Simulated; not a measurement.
Ni, first-principles data

Ni:
```xyz
1
Lattice="0.0000 1.7394 1.7394 1.7394 0.0000 1.7394 1.7394 1.7394 0.0000" Properties=species:S:1:pos:R:3 pbc="T T T"
Ni     0.0000     0.0000     0.0000
```
The run is spin-polarised; directions of the spins, atom by atom: ↑.

Space group Fm-3m (No. 225), fcc (Cu type); conventional cell a = b = c = 3.479 Å, α = β = γ = 90.00°.

Method: r²SCAN in a plane-wave PAW code. Structure relaxed to zero pressure with the same functional. Other levels are named where they apply.

**Cell and energy**

```yaml
volume_per_atom: 10.52 Å³
density: 9.26 g/cm³
```

**Electronic structure**

```yaml
electronic_character: metallic (no gap)
Density of states at the Fermi level: 1.1 states/eV per atom (mean over ±0.08 eV)
```

**Magnetism**

```yaml
magnetic_order: ferromagnetic
net_moment: 0.75 μB per atom
```

**Mechanics**

```yaml
Bulk modulus (Birch–Murnaghan fit): 216 GPa
Pressure derivative B′: 4.7
Elastic constants (relaxed ions, GPa): C11 = 309, C12 = 173, C44 = 147
mechanical_stability: stable (all eigenvalues of C positive)
hill_bulk_and_shear_moduli: 218 and 108 GPa
Young's modulus: 277 GPa
Poisson's ratio: 0.29
debye_temperature_from_the_elastic_constants: 517 K
```

Measured values beside these (the calculation is for a static lattice, so differences also hold thermal and zero-point effects unless the basis says static lattice):

| quantity | measured | r²SCAN | basis and source |
|---|---|---|---|
| a (Å) | 3.508 | 3.479 | static lattice; 0 K; static lattice: zero-point anharmonic expansion removed; as given in Daniel Mejia-Rodriguez, S. B. Trickey, Physical review. B. (2018), arXiv:1807.09216 |
| B₀ (GPa) | 192 | 216 | static lattice; 0 K; 0 K value with the zero-point phonon effect removed; as given in Daniel Mejia-Rodriguez, S. B. Trickey, Physical review. B. (2018), arXiv:1807.09216 |
| C11 (GPa) | 261 | 309 | 0 K or low temperature; 0 K; low-temperature values given for 0 K; zero-point effects included; as given in Changle Li, Song Lu, Levente Vitos, Scripta Materialia (2021), arXiv:2102.01972 |
| C12 (GPa) | 151 | 173 | 0 K or low temperature; 0 K; low-temperature values given for 0 K; zero-point effects included; as given in Changle Li, Song Lu, Levente Vitos, Scripta Materialia (2021), arXiv:2102.01972 |
| C44 (GPa) | 132 | 147 | 0 K or low temperature; 0 K; low-temperature values given for 0 K; zero-point effects included; as given in Changle Li, Song Lu, Levente Vitos, Scripta Materialia (2021), arXiv:2102.01972 |

The r²SCAN relaxation kept the symmetry of its start. The final state is ferromagnetic, chosen from 3 collinear starts compared on coarse meshes (ties went to the first, and starts can fall back to one state), not a proven ground state. Textbook magnetic order: ferromagnetic. Other orbital occupations within this spin state were not tried. For itinerant 3d metals, meta-GGAs of the SCAN family and hybrids are commonly reported to give too large moments. As this level gives no gap, shear constants depend on the k-mesh and smearing (Fermi–Dirac, 0.1 eV here).

Potentials: the later of the program's two PAW sets.
